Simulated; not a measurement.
# Band gap of chalcopyrite CuGaS₂: levels of theory against measurement

Reference value: 2.5 eV (measured, temperature not stated, no zero-point or thermal correction, direct or pseudo-direct at Γ; as tabulated in Ghosh et al. (2024), arXiv:2401.16805).

Question: Which of these levels comes closest to the reference?
A) PBE-D3(BJ)
B) HSE06
C) r²SCAN+SOC
D) PBEsol+SOC

Answer: B, HSE06

| level (code) | value (eV) | cell (Å³/atom) | difference (eV) |
|---|---|---|---|
| PBEsol+SOC | 0.66 (direct) | 18.75 | -1.84 |
| PBE-D3(BJ) | 0.84 (direct) | 18.46 | -1.66 |
| r²SCAN+SOC | 1.12 (direct) | 18.75 | -1.38 |
| HSE06 | 2.15 (direct) | 18.95 | -0.35 |

Of the ranked levels HSE06 (-0.35 eV) comes nearest. Among them PBEsol+SOC (-1.84 eV) misses by most. All 4 levels lie below the reference.

Semilocal Kohn–Sham gaps run low as a rule, and all computed gaps are for a static lattice, while measured ones hold electron–phonon shifts unless said otherwise. Spin–orbit coupling is included only where a level's name says +SOC; with heavier elements it mostly lowers gaps and can invert bands.  Values are at the measured cell (atoms relaxed with PBEsol); PBE-D3(BJ) at the level's own relaxed cell; HSE06 at the level's own relaxed cell. Cutoffs and k meshes differ between the levels. The program's density-functional and Hartree–Fock values are scalar-relativistic unless marked +SOC, with PAW data made under PBE.

Differences are worked out from the printed values.
